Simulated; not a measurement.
Question: MgF2 (rutile, P4_2/mnm) is relaxed with HSE06 in a plane-wave PAW code. What lattice parameters of the conventional cell result?

Answer: a = 4.640 Å, c = 3.055 Å.

Question: Give the free coordinates with the occupied sites.

Answer: In one choice of origin and axes:

```json
[
 {"atom": "Mg", "site": "2a", "symmetry": "m.mm", "x": "0.0000", "y": "0.0000", "z": "0.0000"},
 {"atom": "F", "site": "4f", "symmetry": "m.2m", "x": "0.3034", "y": "0.3034", "z": "0.0000"}
]
```

Question: Is it a metal or does it have a gap at this level?

Answer: A gap of 9.40 eV, direct.

Measured, for comparison: gap (eV) 12.40 [temperature not stated; as given in Andrés Aguado, Andrés Ayuela, José M. López et al., Journal of the Physical Society of Japan (1999), arXiv:cond-mat/9901145] against 9.40. The calculation is for a static lattice.

Symmetry was held in the HSE06 relaxation. The hybrid was solved on a coarse mesh, the path and, where they were found, the r²SCAN edge points; its band edges are the extreme levels among these.

Potentials: the later of the program's two PAW sets.
